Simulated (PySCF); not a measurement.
All values below come from PBE-D3(BJ)/def2-TZVP // PBE0-D3(BJ)/def2-TZVP in PySCF 2.14.0.

```python
import json, numpy as np
from pyscf import gto, dft
from fastk import lowrank_exchange
atoms = """
C     -0.460468     0.028444    -0.027759
C      0.989509    -0.058405    -0.390768
O      1.929699    -0.122485     0.311831
H     -0.601182     0.021593     1.056854
H     -0.872297     0.941464    -0.461911
H     -0.985261    -0.810610    -0.488248
"""
def scf(charge, spin, dm0=None):
    mol = gto.M(atom=atoms, basis='def2-tzvp', ecp={}, charge=charge, spin=spin, verbose=4, max_memory=5040)
    mf = dft.KS(mol, xc='pbe').density_fit(auxbasis="def2-universal-jkfit")
    mf.disp = 'd3bj'
    mf.grids.level = 3
    mf.conv_tol = 1e-8
    mf.max_cycle = 60
    mf.kernel(dm0)
    if not mf.converged:
        mf = mf.newton().run(mf.mo_coeff, mf.mo_occ).undo_soscf()
    return mf
mf = scf(0, 1)
lowrank_exchange(mf)  # same exchange matrices as the stock routine, built faster for response steps
mo, _, stable, _ = mf.stability(return_status=True)
if not stable:
    mf.kernel(mf.make_rdm1(mo, mf.mo_occ))
e, occ = np.ravel(mf.mo_energy), np.ravel(mf.mo_occ)
ev = 27.211386245988
occupied, empty = np.sort(e[occ > 0]) * ev, np.sort(e[occ == 0]) * ev
print("highest occupied levels (eV):", np.round(occupied[-6:], 3))
print("lowest empty levels (eV):", np.round(empty[:6], 3))
res = dict(converged=bool(mf.converged), energy=mf.e_tot, dispersion=float(mf.get_dispersion()) if mf.do_disp() else 0.0, nlc=bool(mf.do_nlc()), nao=mf.mol.nao, cycles=mf.cycles,
           occupied=occupied[-8:].tolist(), empty=empty[:8].tolist(), dipole=mf.dip_moment().tolist(), s2=float(mf.spin_square()[0]),
           mulliken=mf.mulliken_pop(verbose=3)[1].tolist(), meta_lowdin=mf.mulliken_meta(verbose=3)[1].tolist())
res["spin_pop"] = mf.mulliken_spin_pop(verbose=3)[1].tolist()
json.dump(res, open("result.json", "w"))
```

Output (fastk is a local helper that only speeds up exchange builds; the second block of atomic charges is the meta-Löwdin one):

```
nuclear repulsion = 63.2574124385576
number of shells = 45
number of NR pGTOs = 162
number of NR cGTOs = 111
basis = def2-tzvp
ecp = {}

******** <class 'pyscf.df.df_jk.DFUKS'> ********
method = DFUKS
initial guess = minao
damping factor = 0
level_shift factor = 0
DIIS = <class 'pyscf.scf.diis.CDIIS'>
diis_start_cycle = 1
diis_space = 8
diis_damp = 0
SCF conv_tol = 1e-08
SCF conv_tol_grad = None
SCF max_cycles = 60
direct_scf = False
number electrons alpha = 12  beta = 11
XC library pyscf.dft.libxc version 7.1.2
    S. Lehtola, C. Steigemann, M. J. T. Oliveira, and M. A. L. Marques,  SoftwareX 7, 1–5 (2018)
XC functionals = pbe
    J. P. Perdew, K. Burke, and M. Ernzerhof,  Phys. Rev. Lett. 77, 3865 (1996)
    J. P. Perdew, K. Burke, and M. Ernzerhof,  Phys. Rev. Lett. 78, 1396 (1997)
    J. P. Perdew, K. Burke, and M. Ernzerhof,  Phys. Rev. Lett. 77, 3865 (1996)
    J. P. Perdew, K. Burke, and M. Ernzerhof,  Phys. Rev. Lett. 78, 1396 (1997)
radial grids:
    Treutler-Ahlrichs [JCP 102, 346 (1995); DOI:10.1063/1.469408] (M4) radial grids

becke partition: Becke, JCP 88, 2547 (1988); DOI:10.1063/1.454033
grids dens level: 3
symmetrized grids: False
small_rho_cutoff = 0
tot grids = 71744
Calc dispersion correction with DFTD3.
Parameters: xc=pbe, version=d3bj, atm=False
init E= -153.267599988657
  alpha nocc = 12  HOMO = -0.178406794985388  LUMO = -0.0984282014997113
  beta  nocc = 11  HOMO = -0.410284656873131  LUMO = -0.178406794985385

WARN: HOMO -0.178406794985388 >= LUMO -0.178406794985385

cycle= 1 E= -152.956162926117  delta_E= 0.311  |g|= 0.532  |ddm|= 1.53
  alpha nocc = 12  HOMO = -0.0538672344723068  LUMO = 0.0301869915698031
  beta  nocc = 11  HOMO = -0.217301912576374  LUMO = -0.02493082689654
  HOMO = -0.0538672344723  LUMO = -0.0249308268965  gap/eV = 0.78740
cycle= 2 E= -152.061435207469  delta_E= 0.895  |g|= 1.54  |ddm|= 6.46
  alpha nocc = 12  HOMO = -0.133785520545629  LUMO = -0.0333827070477639
  beta  nocc = 11  HOMO = -0.30832089047648  LUMO = -0.0787511992576029
  HOMO = -0.133785520546  LUMO = -0.0787511992576  gap/eV = 1.49756
cycle= 3 E= -153.041566381631  delta_E= -0.98  |g|= 0.213  |ddm|= 5.79
  alpha nocc = 12  HOMO = -0.159897101470989  LUMO = -0.0549412553371447
  beta  nocc = 11  HOMO = -0.325274165898037  LUMO = -0.103065435950775
  HOMO = -0.159897101471  LUMO = -0.103065435951  gap/eV = 1.54647
cycle= 4 E= -153.061960094412  delta_E= -0.0204  |g|= 0.0654  |ddm|= 0.306
  alpha nocc = 12  HOMO = -0.158193345935711  LUMO = -0.0530346210162413
  beta  nocc = 11  HOMO = -0.321058152574548  LUMO = -0.099848879670315
  HOMO = -0.158193345936  LUMO = -0.0998488796703  gap/eV = 1.58763
cycle= 5 E= -153.063836823122  delta_E= -0.00188  |g|= 0.0168  |ddm|= 0.0488
  alpha nocc = 12  HOMO = -0.154349637731766  LUMO = -0.0493009289958337
  beta  nocc = 11  HOMO = -0.318072271453051  LUMO = -0.0959817228865916
  HOMO = -0.154349637732  LUMO = -0.0959817228866  gap/eV = 1.58827
cycle= 6 E= -153.063966014901  delta_E= -0.000129  |g|= 0.00504  |ddm|= 0.0549
  alpha nocc = 12  HOMO = -0.155146296313578  LUMO = -0.0502007781091081
  beta  nocc = 11  HOMO = -0.318944657081005  LUMO = -0.0966683204192123
  HOMO = -0.155146296314  LUMO = -0.0966683204192  gap/eV = 1.59127
cycle= 7 E= -153.063978765874  delta_E= -1.28e-05  |g|= 0.000921  |ddm|= 0.0155
  alpha nocc = 12  HOMO = -0.155077134221074  LUMO = -0.0500817441396499
  beta  nocc = 11  HOMO = -0.318869833041052  LUMO = -0.0965484053149837
  HOMO = -0.155077134221  LUMO = -0.096548405315  gap/eV = 1.59265
cycle= 8 E= -153.063979165069  delta_E= -3.99e-07  |g|= 0.000231  |ddm|= 0.0013
  alpha nocc = 12  HOMO = -0.155104730721437  LUMO = -0.05010385567277
  beta  nocc = 11  HOMO = -0.318889646891623  LUMO = -0.0965593456349403
  HOMO = -0.155104730721  LUMO = -0.0965593456349  gap/eV = 1.59310
cycle= 9 E= -153.063979194985  delta_E= -2.99e-08  |g|= 3.66e-05  |ddm|= 0.000441
  alpha nocc = 12  HOMO = -0.155104577666997  LUMO = -0.0501030430778329
  beta  nocc = 11  HOMO = -0.318884593964516  LUMO = -0.0965565967812303
  HOMO = -0.155104577667  LUMO = -0.0965565967812  gap/eV = 1.59317
cycle= 10 E= -153.063979195991  delta_E= -1.01e-09  |g|= 1.31e-05  |ddm|= 5.59e-05
  alpha nocc = 12  HOMO = -0.155105585161383  LUMO = -0.0501048417474799
  beta  nocc = 11  HOMO = -0.318887567079699  LUMO = -0.0965577851642934
  HOMO = -0.155105585161  LUMO = -0.0965577851643  gap/eV = 1.59317
Extra cycle  E= -153.063979195891  delta_E= 9.98e-11  |g|= 2.43e-05  |ddm|= 4.17e-05
converged SCF energy = -153.063979195891  <S^2> = 0.75191751  2S+1 = 2.0019166
uhf_internal: lowest eigs of H = [0.46257482 0.57107498 0.60437495]
<class 'pyscf.df.df_jk.DFUKS'> wavefunction is stable in the internal stability analysis
highest occupied levels (eV): [-10.994  -9.681  -9.559  -9.369  -8.677  -4.221]
lowest empty levels (eV): [-2.627 -1.805 -1.363  0.64   0.761  1.996]
Calc dispersion correction with DFTD3.
Parameters: xc=pbe, version=d3bj, atm=False
Dipole moment(X, Y, Z, Debye): -2.41950,  0.15161, -0.01622
 ** Mulliken atomic charges   ( Nelec_alpha | Nelec_beta ) **
charge of  0C =     -0.22889  (     3.11417      3.11473 )
charge of  1C =     -0.03481  (     3.35808      2.67673 )
charge of  2O =     -0.12283  (     4.18077      3.94206 )
charge of  3H =      0.11028  (     0.47985      0.40986 )
charge of  4H =      0.13815  (     0.43355      0.42830 )
charge of  5H =      0.13810  (     0.43358      0.42833 )
 ** Mulliken pop alpha/beta on meta-lowdin orthogonal AOs **
 ** Mulliken atomic charges   ( Nelec_alpha | Nelec_beta ) **
charge of  0C =     -0.38727  (     3.23639      3.15088 )
charge of  1C =      0.19731  (     3.20939      2.59330 )
charge of  2O =     -0.25339  (     4.25658      3.99680 )
charge of  3H =      0.12917  (     0.45787      0.41296 )
charge of  4H =      0.15717  (     0.41985      0.42298 )
charge of  5H =      0.15699  (     0.41992      0.42309 )
 ** Mulliken Spin Density (per atom)  **
spin density of  0 C =     -0.00056
spin density of  1 C =      0.68135
spin density of  2 O =      0.23871
spin density of  3 H =      0.06999
spin density of  4 H =      0.00525
spin density of  5 H =      0.00525
```

Cost: around 2.3 core-minutes (rough).
